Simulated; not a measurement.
# C₃H₂Cl₂: single points with varied inputs

How do the results and run time of C₃H₂Cl₂ respond when the settings are drawn wide?

Method: the settings change from run to run; program: unnamed code, Gaussian basis.

### Step 1. The molecule

The structure was relaxed beforehand with PBE0-D4 in a triple-zeta def2 set.

7 atoms, charge 0, spin multiplicity 1.

Atoms are counted from 1 here; the program's logs count them from 0.

Bond lengths: Cl1–C2 1.671 Å, C2–C3 1.286 Å, C2–C5 1.500 Å, C3–Cl4 1.671 Å, C3–C5 1.500 Å, C5–H6 1.091 Å, C5–H7 1.091 Å. Angles: Cl1–C2–C3 150.9°, Cl1–C2–C5 144.5°, C3–C2–C5 64.6°, C2–C3–Cl4 150.9°, C2–C3–C5 64.6°, Cl4–C3–C5 144.5°, C2–C5–C3 50.8°, C2–C5–H6 119.4°, C2–C5–H7 119.4°, C3–C5–H6 119.4°, C3–C5–H7 119.4°, H6–C5–H7 114.2°.

Geometry (Å):

```mol
C3H2Cl2
  3D, bonds by distance, orders not assigned

  7  7  0  0  0  0  0  0  0  0999 V2000
   -0.0507   -1.0754    2.2421 Cl  0  0
   -0.0185   -0.4452    0.6944 C   0  0
   -0.0462   -0.5989   -0.5824 C   0  0
   -0.1416   -1.5784   -1.9334 Cl  0  0
    0.0748    0.8189   -0.1077 C   0  0
    1.0348    1.3312   -0.1903 H   0  0
   -0.7915    1.4798   -0.1684 H   0  0
  1  2  8  0
  2  3  8  0
  3  4  8  0
  3  5  8  0
  5  6  8  0
  5  7  8  0
  2  5  8  0
M  END
```

### Step 2. PBE-QIDH/aug-pcseg-2

This run has density fitting with cc-pVTZ-jkfit, relativity set to scalar, high accuracy.

in.yaml

```yaml
crystal:
  periodic: [false, false, false]
  atoms:
    - {symbol: Cl, position_ang: [-0.050691, -1.075444, 2.242124]}
    - {symbol: C, position_ang: [-0.018453, -0.445229, 0.694402]}
    - {symbol: C, position_ang: [-0.046237, -0.598865, -0.582399]}
    - {symbol: Cl, position_ang: [-0.141650, -1.578446, -1.933356]}
    - {symbol: C, position_ang: [0.074794, 0.818929, -0.107749]}
    - {symbol: H, position_ang: [1.034836, 1.331225, -0.190308]}
    - {symbol: H, position_ang: [-0.791498, 1.479830, -0.168412]}
basis:
  gaussian: {orbitals: aug-pcseg-2, fitting: {mean_field: cc-pVTZ-jkfit}}
hamiltonian: {xc: {name: PBE-QIDH}, pseudopotentials: {relativity: scalar}}
accuracy: high
output: {forces: true}
```

On the command line:

```sh
$ dft run in.yaml --threads 2 --pin off --events-out ev --progress --plain --max-ram 4352MiB
```

What it wrote, cut to the lines that bear on the results:

```text
Functional definition: PBE-QIDH
  name "PBE-QIDH"
  cite "Brémond, Sancho-García, Pérez-Jiménez & Adamo, J. Chem. Phys. 141, 031101 (2014) doi:10.1063/1.4890314"
  cite "Perdew, Burke & Ernzerhof, Phys. Rev. Lett. 77, 3865 (1996) doi:10.1103/PhysRevLett.77.3865"
[...]
539 factors; integrals over basis functions are off by at most 9.4e-1 eV
[...]
mean field -28232.07172811 eV, -1037.5094996227 hartree, gradient 4.8e-8 eV, S^2 0.000000; 0 other end points of the search recorded, 0 dependent functions left out
13 core orbitals not correlated: weight in the atoms' cores, before any rotation towards them, 1.000 or more for the frozen orbitals, at most 0.000 for the correlated occupied ones
reference -28232.07173025 eV, -1037.5094997013 hartree; 14, 14 occupied and 257, 257 virtual orbitals, 539 factors
second order -26.06304811 eV of doubles, -0.00000000 eV of singles
[...]
Total energy: -28240.75941296 eV, -1037.8287661520 hartree
Relativity: scalar
Atom 0 at    -0.050691    -1.075444     2.242124 Å, force     0.002420     0.052955    -0.131841 eV/Å
Atom 1 at    -0.018453    -0.445229     0.694402 Å, force     0.001669     0.028867    -0.105723 eV/Å
Atom 2 at    -0.046237    -0.598865    -0.582399 Å, force     0.005517     0.049680     0.096272 eV/Å
Atom 3 at    -0.141650    -1.578446    -1.933356 Å, force     0.007921     0.083727     0.114999 eV/Å
Atom 4 at     0.074794     0.818929    -0.107749 Å, force     0.005853     0.077146    -0.009320 eV/Å
Atom 5 at     1.034836     1.331225    -0.190308 Å, force    -0.192922    -0.131466     0.020029 eV/Å
Atom 6 at    -0.791498     1.479830    -0.168412 Å, force     0.169541    -0.160909     0.015583 eV/Å
Dipole moment:     0.011511     0.143703    -0.017468 e Å
```

Run time: 59 s. Hardware: 2 threads of Arm Neoverse V1, shared host; peak memory 0.75 GiB.

Largest force 0.234 eV/Å, dipole 0.70 D.

### Step 3. rPW86-PBE/6-31G*

Options: D3(BJ) with three-body dispersion, high accuracy, the search for lower states set to off.

in.yaml: that of step 2 with these lines changed.

```diff
@@ -11,5 +11,6 @@
 basis:
-  gaussian: {orbitals: aug-pcseg-2, fitting: {mean_field: cc-pVTZ-jkfit}}
-hamiltonian: {xc: {name: PBE-QIDH}, pseudopotentials: {relativity: scalar}}
+  gaussian: {orbitals: "6-31G*"}
+hamiltonian: {xc: {name: rPW86-PBE}, dispersion: d3bjatm}
 accuracy: high
+scf: {lower_state_search: off}
 output: {forces: true}
```

Launched as before.

What it wrote, cut to the lines that bear on the results:

```text
Functional definition: rPW86-PBE
  name "rPW86-PBE"
  cite "Murray, Lee & Langreth, J. Chem. Theory Comput. 5, 2754 (2009) doi:10.1021/ct900365q"
  cite "Perdew, Burke & Ernzerhof, Phys. Rev. Lett. 77, 3865 (1996) doi:10.1103/PhysRevLett.77.3865"
  parent pbe
[...]
1865 factors; integrals over basis functions are off by at most 3.2e-9 eV
[...]
mean field -28212.76450686 eV, -1036.7999723285 hartree, gradient 5.0e-8 eV, S^2 0.000000; 0 other end points of the search recorded, 0 dependent functions left out
[...]
reference -28212.76451755 eV, -1036.7999727214 hartree; 27, 27 occupied and 60, 60 virtual orbitals, 1865 factors
Total energy: -28212.94267250 eV, -1036.8065197949 hartree
Atom 0 at    -0.050691    -1.075444     2.242124 Å, force    -0.018942    -0.371257     0.935321 eV/Å
Atom 1 at    -0.018453    -0.445229     0.694402 Å, force     0.017464     0.133776     0.534141 eV/Å
Atom 2 at    -0.046237    -0.598865    -0.582399 Å, force    -0.006586     0.000227    -0.550470 eV/Å
Atom 3 at    -0.141650    -1.578446    -1.933356 Å, force    -0.057062    -0.581697    -0.818994 eV/Å
Atom 4 at     0.074794     0.818929    -0.107749 Å, force     0.029288     0.370045    -0.045111 eV/Å
Atom 5 at     1.034836     1.331225    -0.190308 Å, force     0.261859     0.204567    -0.030320 eV/Å
Atom 6 at    -0.791498     1.479830    -0.168412 Å, force    -0.226020     0.244338    -0.024567 eV/Å
Dipole moment:     0.010558     0.131821    -0.016016 e Å
Checks for a lower state left out: stability, starts, cluster_reference, orbital_swaps, neighbouring_geometries, increment
```

Run time: 8 s. Hardware: 2 threads of Arm Neoverse V1, shared host.

Largest force 1.006 eV/Å, dipole 0.64 D.

### Step 4. wB97M-V/def2-SVPD

This run has charge +1, multiplicity 2, restricted open-shell orbitals, atoms shaken by 0.03 Å.

in.yaml

```yaml
crystal:
  periodic: [false, false, false]
  atoms:
    - {symbol: Cl, position_ang: [-0.108904, -1.071749, 2.209649]}
    - {symbol: C, position_ang: [0.009423, -0.395141, 0.720667]}
    - {symbol: C, position_ang: [-0.042142, -0.564572, -0.585269]}
    - {symbol: Cl, position_ang: [-0.135919, -1.595259, -1.911160]}
    - {symbol: C, position_ang: [0.011212, 0.812871, -0.129330]}
    - {symbol: H, position_ang: [0.977443, 1.359465, -0.222952]}
    - {symbol: H, position_ang: [-0.805594, 1.456998, -0.179283]}
basis:
  gaussian: {orbitals: def2-SVPD}
total_charge: 1
magnetization: {spin_polarized: false, initial_magnetization: 1}
hamiltonian: {xc: {name: wB97M-V}}
```

The command is unchanged.

What it wrote, cut to the lines that bear on the results:

```text
Functional definition: wB97M-V
  name "wB97M-V"
  cite "Mardirossian & Head-Gordon, J. Chem. Phys. 144, 214110 (2016) doi:10.1063/1.4952647"
  cite "Becke, J. Chem. Phys. 107, 8554 (1997) doi:10.1063/1.475007"
  cite "Vydrov & Van Voorhis, J. Chem. Phys. 133, 244103 (2010) doi:10.1063/1.3521275"
  # Of w^i u^j: cxij and so on, Table III.
[...]
  gx(w, u) = 1 - cx + cx01*u + cx10*w
  gss(w, u) = css00 + css04*u^4 + css10*w + css20*w^2 + css43*w^4*u^3
  gos(w, u) = cos00 + cos10*w + (cos20 + cos21*u)*w^2 + (cos60 + cos61*u)*w^6
[...]
      + integral(e_c_pw_mod_opposite_spin*gos(b97_w_opposite, b97_u_opposite)) + vv10(b, c)
1187 factors; their error is unknown
407 factors; integrals over basis functions are off by at most 3.2e-5 eV
[...]
mean field -28164.70264316 eV, -1035.0337314149 hartree, gradient 5.8e-5 eV, S^2 0.750000; 0 other end points of the search recorded, 0 dependent functions left out
reference -28164.70270194 eV, -1035.0337335751 hartree; 27, 26 occupied and 103, 104 virtual orbitals, 1187 factors
Total energy: -28164.70270194 eV, -1035.0337335751 hartree
```

Wall time 18 s (2 threads of Arm Neoverse V1, shared host); peak memory 0.69 GiB.

### Step 5. r2SCAN/aug-pcseg-2

Options: coordinates scaled by 1.05.

in.yaml

```yaml
crystal:
  periodic: [false, false, false]
  atoms:
    - {symbol: Cl, position_ang: [-0.053226, -1.129216, 2.354230]}
    - {symbol: C, position_ang: [-0.019376, -0.467491, 0.729123]}
    - {symbol: C, position_ang: [-0.048549, -0.628808, -0.611519]}
    - {symbol: Cl, position_ang: [-0.148733, -1.657369, -2.030024]}
    - {symbol: C, position_ang: [0.078533, 0.859876, -0.113137]}
    - {symbol: H, position_ang: [1.086578, 1.397787, -0.199824]}
    - {symbol: H, position_ang: [-0.831073, 1.553821, -0.176832]}
basis:
  gaussian: {orbitals: aug-pcseg-2}
hamiltonian: {xc: {name: r2SCAN}}
```

Same command.

What it wrote:

```text
Functional definition: r2SCAN
  name "r2SCAN"
  cite "Furness, Kaplan, Ning, Perdew & Sun, J. Phys. Chem. Lett. 11, 8208 (2020) doi:10.1021/acs.jpclett.0c02405"
  cite "Furness, Kaplan, Ning, Perdew & Sun, J. Phys. Chem. Lett. 11, 9248 (2020) doi:10.1021/acs.jpclett.0c03077"
  parent r2scan
  parameter k0 = 0.174
  parameter k1 = 0.065
  parameter a1 = 4.9479
  exchange = r2scan_x(k0 = k0, k1 = k1, a1 = a1)
  correlation = r2scan_c
1368 factors; their error is unknown
mean field evaluation 1: about -28172.0542 eV, gradient 7.1e1 eV
mean field evaluation 2: about -28131.6566 eV, gradient 1.4e2 eV
mean field evaluation 4: about -28184.3680 eV, gradient 5.9e0 eV
mean field evaluation 8: about -28184.3986 eV, gradient 3.4e-1 eV
mean field evaluation 16: about -28184.3988 eV, gradient 7.5e-5 eV
mean field -28184.39879583 eV, -1035.7575516750 hartree, gradient 7.5e-5 eV, S^2 0.000000; 0 other end points of the search recorded, 0 dependent functions left out
reference -28184.39882310 eV, -1035.7575526774 hartree; 27, 27 occupied and 257, 257 virtual orbitals, 1368 factors
Total energy: -28184.39882310 eV, -1035.7575526774 hartree
```

It took 12 s on 2 threads of Arm Neoverse V1, shared host; peak memory 0.44 GiB.

### Step 6. CAM-B3LYP/def2-mTZVPP

in.yaml

```yaml
crystal:
  periodic: [false, false, false]
  atoms:
    - {symbol: Cl, position_ang: [-0.050691, -1.075444, 2.242124]}
    - {symbol: C, position_ang: [-0.018453, -0.445229, 0.694402]}
    - {symbol: C, position_ang: [-0.046237, -0.598865, -0.582399]}
    - {symbol: Cl, position_ang: [-0.141650, -1.578446, -1.933356]}
    - {symbol: C, position_ang: [0.074794, 0.818929, -0.107749]}
    - {symbol: H, position_ang: [1.034836, 1.331225, -0.190308]}
    - {symbol: H, position_ang: [-0.791498, 1.479830, -0.168412]}
basis:
  gaussian: {orbitals: def2-mTZVPP}
hamiltonian: {xc: {name: CAM-B3LYP}}
```

Same command.

What it wrote, cut to the lines that bear on the results:

```text
Functional definition: CAM-B3LYP
  name "CAM-B3LYP"
  cite "Yanai, Tew & Handy, Chem. Phys. Lett. 393, 51 (2004) doi:10.1016/j.cplett.2004.06.011"
  cite "Iikura, Tsuneda, Yanai & Hirao, J. Chem. Phys. 115, 3540 (2001) doi:10.1063/1.1383587"
  cite "Becke, Phys. Rev. A 38, 3098 (1988) doi:10.1103/PhysRevA.38.3098"
  cite "Lee, Yang & Parr, Phys. Rev. B 37, 785 (1988) doi:10.1103/PhysRevB.37.785"
  cite "Vosko, Wilk & Nusair, Can. J. Phys. 58, 1200 (1980) doi:10.1139/p80-159"
[...]
  # Exact exchange under (alpha + beta erf(omega r))/r, Becke's under what is left of 1/r.
[...]
1192 factors; their error is unknown
297 factors; integrals over basis functions are off by at most 1.7e-5 eV
[...]
mean field -28186.27307657 eV, -1035.8264302220 hartree, gradient 3.2e-5 eV, S^2 0.000000; 0 other end points of the search recorded, 0 dependent functions left out
reference -28186.27320586 eV, -1035.8264349733 hartree; 27, 27 occupied and 94, 94 virtual orbitals, 1192 factors
Total energy: -28186.27320586 eV, -1035.8264349733 hartree
```

Run time: 2.2 s. Hardware: 2 threads of Arm Neoverse V1, shared host; peak memory 0.25 GiB.

### Step 7. BCCD(T)/6-31G*

Set apart from the defaults: charge +1, multiplicity 2, restricted open-shell orbitals.

in.yaml: that of step 6 with these lines changed.

```diff
@@ -11,3 +11,6 @@
 basis:
-  gaussian: {orbitals: def2-mTZVPP}
-hamiltonian: {xc: {name: CAM-B3LYP}}
+  gaussian: {orbitals: "6-31G*"}
+total_charge: 1
+magnetization: {spin_polarized: false, initial_magnetization: 1}
+hamiltonian: {xc: {name: HF}}
+correlation: {method: bccd_t}
```

Same command.

What it wrote, cut to the lines that bear on the results:

```text
Functional definition: HF
  name "HF"
  cite "Fock, Z. Phys. 61, 126 (1930) doi:10.1007/BF01340294"
  parent pbe
[...]
828 factors; integrals over basis functions are off by at most 1.0e-3 eV
[...]
mean field -28117.55458270 eV, -1033.3010721514 hartree, gradient 3.1e-6 eV, S^2 0.750000; 2 other end points of the search recorded, 0 dependent functions left out
[...]
determinant -28117.55458270 eV, -1033.3010721514 hartree, with singles and doubles -28135.70555661 eV, -1033.9681081391 hartree
determinant -28115.49332220 eV, -1033.2253222249 hartree, with singles and doubles -28133.91775610 eV, -1033.9024076823 hartree
determinant -28114.69895207 eV, -1033.1961296610 hartree, with singles and doubles -28133.73382459 eV, -1033.8956483239 hartree
13 core orbitals not correlated: weight in the atoms' cores, before any rotation towards them, 1.000 or more for the frozen orbitals, at most 0.000 for the correlated occupied ones
reference -28117.55458270 eV, -1033.3010721514 hartree; 14, 13 occupied and 60, 61 virtual orbitals, 828 factors
second order -16.90673058 eV of doubles, -0.05477857 eV of singles
cycle   1  -18.09997387 eV  change    5.1e-2 eV  update   2.4e-2
[...]
cycle   9  -18.09971443 eV  change   -5.7e-6 eV  update   3.1e-5
perturbative correction -0.80426077 eV, -0.0295560380 hartree
Total energy: -28136.45855790 eV, -1033.9957804262 hartree
```

Run time: 28 s. Hardware: 2 threads of Arm Neoverse V1, shared host; peak memory 0.67 GiB.

### Step 8. RPA/def2-TZVPD

Options: atoms shaken by 0.08 Å, finite nuclei, correlated electrons set to outside_noble_gas.

in.yaml

```yaml
crystal:
  periodic: [false, false, false]
  atoms:
    - {symbol: Cl, position_ang: [-0.332821, -1.092794, 2.343977]}
    - {symbol: C, position_ang: [0.023781, -0.393043, 0.709490]}
    - {symbol: C, position_ang: [0.005865, -0.460405, -0.675168]}
    - {symbol: Cl, position_ang: [-0.128454, -1.698227, -1.953338]}
    - {symbol: C, position_ang: [0.016496, 0.886257, -0.062620]}
    - {symbol: H, position_ang: [1.147621, 1.253013, -0.332393]}
    - {symbol: H, position_ang: [-0.917219, 1.516687, -0.219244]}
basis:
  gaussian: {orbitals: def2-TZVPD, nuclear_model: gaussian}
hamiltonian: {xc: {name: PBE}}
correlation: {method: rpa, electrons: outside_noble_gas}
```

The command is unchanged.

What it wrote, cut to the lines that bear on the results:

```text
Functional definition: PBE
  name "PBE"
  cite "Perdew, Burke & Ernzerhof, Phys. Rev. Lett. 77, 3865 (1996) doi:10.1103/PhysRevLett.77.3865"
  parent pbe
[...]
1393 factors; integrals over basis functions are off by at most 1.2e-3 eV
[...]
mean field -28172.75914545 eV, -1035.3298024132 hartree, gradient 8.5e-6 eV, S^2 0.000000; 0 other end points of the search recorded, 0 dependent functions left out
13 core orbitals not correlated: weight in the atoms' cores, before any rotation towards them, 1.000 or more for the frozen orbitals, at most 0.000 for the correlated occupied ones
reference -28125.59927050 eV, -1033.5967089750 hartree; 14, 14 occupied and 194, 194 virtual orbitals, 1393 factors
Total energy: -28163.09304993 eV, -1034.9745799550 hartree
```

It took 9 s on 2 threads of Arm Neoverse V1, shared host; peak memory 0.51 GiB.

### Step 9. PBE/aug-cc-pVDZ

Options: D3(BJ) with three-body dispersion, the search for lower states set to light.

in.yaml

```yaml
crystal:
  periodic: [false, false, false]
  atoms:
    - {symbol: Cl, position_ang: [-0.050691, -1.075444, 2.242124]}
    - {symbol: C, position_ang: [-0.018453, -0.445229, 0.694402]}
    - {symbol: C, position_ang: [-0.046237, -0.598865, -0.582399]}
    - {symbol: Cl, position_ang: [-0.141650, -1.578446, -1.933356]}
    - {symbol: C, position_ang: [0.074794, 0.818929, -0.107749]}
    - {symbol: H, position_ang: [1.034836, 1.331225, -0.190308]}
    - {symbol: H, position_ang: [-0.791498, 1.479830, -0.168412]}
basis:
  gaussian: {orbitals: aug-cc-pVDZ}
hamiltonian: {xc: {name: PBE}, dispersion: d3bjatm}
scf: {lower_state_search: light}
output: {forces: true}
```

The command is unchanged.

What it wrote, cut to the lines that bear on the results:

```text
Functional definition: PBE
  name "PBE"
  cite "Perdew, Burke & Ernzerhof, Phys. Rev. Lett. 77, 3865 (1996) doi:10.1103/PhysRevLett.77.3865"
  parent pbe
[...]
1460 factors; their error is unknown
[...]
mean field -28172.61520037 eV, -1035.3245125290 hartree, gradient 3.2e-5 eV, S^2 0.000000; 0 other end points of the search recorded, 0 dependent functions left out
[...]
reference -28172.61528129 eV, -1035.3245155028 hartree; 27, 27 occupied and 114, 114 virtual orbitals, 1460 factors
Total energy: -28172.78980692 eV, -1035.3309292016 hartree
Atom 0 at    -0.050691    -1.075444     2.242124 Å, force    -0.016508    -0.323794     0.817639 eV/Å
Atom 1 at    -0.018453    -0.445229     0.694402 Å, force     0.016805     0.051019     1.041220 eV/Å
Atom 2 at    -0.046237    -0.598865    -0.582399 Å, force    -0.028553    -0.200372    -1.023021 eV/Å
Atom 3 at    -0.141650    -1.578446    -1.933356 Å, force    -0.049823    -0.507660    -0.716094 eV/Å
Atom 4 at     0.074794     0.818929    -0.107749 Å, force     0.033545     0.423193    -0.051593 eV/Å
Atom 5 at     1.034836     1.331225    -0.190308 Å, force     0.436706     0.245049    -0.038997 eV/Å
Atom 6 at    -0.791498     1.479830    -0.168412 Å, force    -0.392172     0.312565    -0.029153 eV/Å
Dipole moment:     0.010231     0.127650    -0.015502 e Å
```

Run time: 3.6 s. Hardware: 2 threads of Arm Neoverse V1, shared host.

Largest force 1.043 eV/Å, dipole 0.62 D.

### Step 10. r2SCANh/6-31++G**

This run has D3(BJ) dispersion.

in.yaml: that of step 9 with these lines changed.

```diff
@@ -11,5 +11,4 @@
 basis:
-  gaussian: {orbitals: aug-cc-pVDZ}
-hamiltonian: {xc: {name: PBE}, dispersion: d3bjatm}
-scf: {lower_state_search: light}
+  gaussian: {orbitals: "6-31++G**"}
+hamiltonian: {xc: {name: r2SCANh}, dispersion: d3bj}
 output: {forces: true}
```

Launched as before.

What it wrote, cut to the lines that bear on the results:

```text
Warning: the engine holds no damping parameters fitted to this dispersion correction and functional, so the run takes those fitted to r2scanh beside the three-body term, which d3bj leaves out (hamiltonian.dispersion, under Limitations)
Functional definition: r2SCANh
  name "r2SCANh"
  cite "Bursch, Neugebauer, Ehlert & Grimme, J. Chem. Phys. 156, 134105 (2022) doi:10.1063/5.0086040"
  cite "Furness, Kaplan, Ning, Perdew & Sun, J. Phys. Chem. Lett. 11, 8208 (2020) doi:10.1021/acs.jpclett.0c02405"
  cite "Furness, Kaplan, Ning, Perdew & Sun, J. Phys. Chem. Lett. 11, 9248 (2020) doi:10.1021/acs.jpclett.0c03077"
  parent r2scan
[...]
1013 factors; integrals over basis functions are off by at most 1.1e-3 eV
[...]
mean field -28181.53200804 eV, -1035.6521991669 hartree, gradient 3.3e-5 eV, S^2 0.000000; 0 other end points of the search recorded, 0 dependent functions left out
[...]
reference -28181.53203454 eV, -1035.6522001409 hartree; 27, 27 occupied and 88, 88 virtual orbitals, 1013 factors
Total energy: -28181.58427340 eV, -1035.6541198836 hartree
Atom 0 at    -0.050691    -1.075444     2.242124 Å, force    -0.007221    -0.146459     0.400418 eV/Å
Atom 1 at    -0.018453    -0.445229     0.694402 Å, force     0.005241     0.039867     0.138000 eV/Å
Atom 2 at    -0.046237    -0.598865    -0.582399 Å, force    -0.001372     0.002706    -0.143075 eV/Å
Atom 3 at    -0.141650    -1.578446    -1.933356 Å, force    -0.023542    -0.236333    -0.353800 eV/Å
Atom 4 at     0.074794     0.818929    -0.107749 Å, force     0.019821     0.251726    -0.030650 eV/Å
Atom 5 at     1.034836     1.331225    -0.190308 Å, force     0.063438     0.039346    -0.006116 eV/Å
Atom 6 at    -0.791498     1.479830    -0.168412 Å, force    -0.056366     0.049148    -0.004777 eV/Å
Dipole moment:     0.012403     0.154817    -0.018823 e Å
```

It took 5.5 s on 2 threads of Arm Neoverse V1, shared host; peak memory 0.25 GiB.

Largest force 0.426 eV/Å, dipole 0.75 D.

### Step 11. The runs in one table

| level | charge | multiplicity | geometry | functions | energy (eV) | time |
| --- | --- | --- | --- | --- | --- | --- |
| PBE-QIDH/aug-pcseg-2 | 0 | 1 | relaxed | 284 | -28240.759 | 59 s |
| rPW86-PBE/6-31G* | 0 | 1 | relaxed | 87 | -28212.943 | 8 s |
| wB97M-V/def2-SVPD | 1 | 2 | shaken | 130 | -28164.703 | 18 s |
| r2SCAN/aug-pcseg-2 | 0 | 1 | scaled | 284 | -28184.399 | 12 s |
| CAM-B3LYP/def2-mTZVPP | 0 | 1 | relaxed | 121 | -28186.273 | 2.2 s |
| BCCD(T)/6-31G* | 1 | 2 | relaxed | 87 | -28136.459 | 28 s |
| RPA/def2-TZVPD | 0 | 1 | shaken | 221 | -28163.093 | 9 s |
| PBE/aug-cc-pVDZ | 0 | 1 | relaxed | 141 | -28172.790 | 3.6 s |
| r2SCANh/6-31++G** | 0 | 1 | relaxed | 115 | -28181.584 | 5.5 s |

### Step 12. What came out

```
                                         quantity                         value
                                             runs                             9
                                         quickest  CAM-B3LYP/def2-mTZVPP, 2.2 s
                                          slowest    PBE-QIDH/aug-pcseg-2, 59 s
spread of total energies, same state and geometry                       68.0 eV
                  dipole, same state and geometry                0.62 to 0.75 D
```

Run time spans a factor of 27, from CAM-B3LYP/def2-mTZVPP to PBE-QIDH/aug-pcseg-2. The jobs differ in tasks and options as well as level. The totals spread over 68 eV; they can't be compared across methods or bases. Some of these runs are scalar-relativistic and others not, which shifts the totals of all-electron atoms past neon by eV; core potentials, where a basis has them, take the core out of the total altogether. At the PBE0-D4/def2-TZVP geometry and in the same state, runs without warnings or point charges leave forces up to 1.04 eV/Å (PBE/aug-cc-pVDZ). At that geometry and state the dipole changes by 21 % between the lowest and highest value.
